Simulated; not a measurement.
In r²SCAN (plane waves, PAW), Li in the bcc (W type) structure (Im-3m) relaxes to a = 3.477 Å. Li has 8 nearest neighbours from 3.01 Å (cubic).

Electronic character: metallic (no gap).

An equation-of-state fit gives a bulk modulus of 13.1 GPa. The highest mode at Γ lies at 332 cm^-1.

Measured, for comparison: a (Å) 3.449 [static lattice; 0 K; as given in Gábor I. Csonka, John P. Perdew, Adrienn Ruzsinszky et al., Physical Review B (2009), arXiv:0903.4037] against 3.477; B₀ (GPa) 13.8 [static lattice; 0 K; as given in H. Levämäki, M. P. J. Punkkinen, K. Kokko et al., Physical Review B (2014), arXiv:1402.3671] against 13.1. The calculation is for a static lattice.

Symmetry was held in the r²SCAN relaxation; of distortions, only those at the zone centre were tested. As this level gives no gap, phonon frequencies hold no LO–TO term and depend on the k-mesh and smearing (Fermi–Dirac, 0.1 eV here). Point labels and valley counts follow the cell and symmetry of the run, lower than the named group.

Potentials: the later of the program's two PAW sets.
